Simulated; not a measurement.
Task: ZnGeP₂ (chalcopyrite, I-42d) is relaxed with DFT-PBEsol with PAW potentials. What lattice parameters of the conventional cell result?

Result: a = 5.424 Å, c = 10.710 Å.

Task: Give the free coordinates with the occupied sites.

Result: In one choice of origin and axes:

| atom | site | symmetry | x | y | z |
|---|---|---|---|---|---|
| Zn | 4a | -4.. | 0.0000 | 0.0000 | 0.0000 |
| Ge | 4b | -4.. | 0.0000 | 0.0000 | 0.5000 |
| P | 8d | .2. | 0.2500 | 0.2483 | 0.3750 |

Task: Is it a metal or does it have a gap at this level?

Result: A gap of 1.07 eV, indirect.

Measured, for comparison: gap (eV) 2.05 [pseudodirect; temperature not stated; sources disagree; as given in Sergey N. Rashkeev, Sukit Limpijumnong, Walter R. L. Lambrecht, Physical review. B, Condensed matter (1999), arXiv:cond-mat/9809378] against 1.07; a (Å) 5.463 [temperature not stated; as given in Sergey N. Rashkeev, Sukit Limpijumnong, Walter R. L. Lambrecht, Physical review. B, Condensed matter (1999), arXiv:cond-mat/9809378] against 5.424; c (Å) 10.740 [temperature not stated; as given in Sergey N. Rashkeev, Sukit Limpijumnong, Walter R. L. Lambrecht, Physical review. B, Condensed matter (1999), arXiv:cond-mat/9809378] against 10.710. The calculation is for a static lattice.

Symmetry was held in the PBEsol relaxation. Spin–orbit coupling is left out.

Potentials: the later of the program's two PAW sets.
